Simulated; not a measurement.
# Litharge SnO, band gap

Reference value: 0.7 eV (measured, temperature not stated, not corrected to a static lattice; as tabulated in Waroquiers et al. (2013), arXiv:1302.6756).

Task: Which of these levels comes closest to the reference?
(A) LDA+SOC
(B) r²SCAN+SOC
(C) HSE06+SOC
(D) PBE+SOC

Result: C, HSE06+SOC

```tsv
level (code)	value (eV)	cell (Å³/atom)	difference (eV)
LDA+SOC	0.13 (indirect)	17.46	-0.57
PBE+SOC	0.05 (indirect)	17.46	-0.65
r²SCAN+SOC	0.18 (indirect)	17.46	-0.52
HSE06+SOC	0.41 (indirect)	17.46	-0.29
```

Of these levels HSE06+SOC (-0.29 eV) comes nearest. PBE+SOC (-0.65 eV) misses by most. All 4 levels lie below the reference.

Density-functional values are differences of (generalised) Kohn–Sham levels of a static lattice; semilocal ones lie below quasiparticle gaps as a rule. Measured values hold zero-point and thermal shifts unless a correction is named.  Values are at the measured cell. Cutoffs and k meshes differ between the levels. The program's density-functional and Hartree–Fock values are scalar-relativistic unless marked +SOC, with PAW data made under PBE.

Differences are worked out from the printed values.
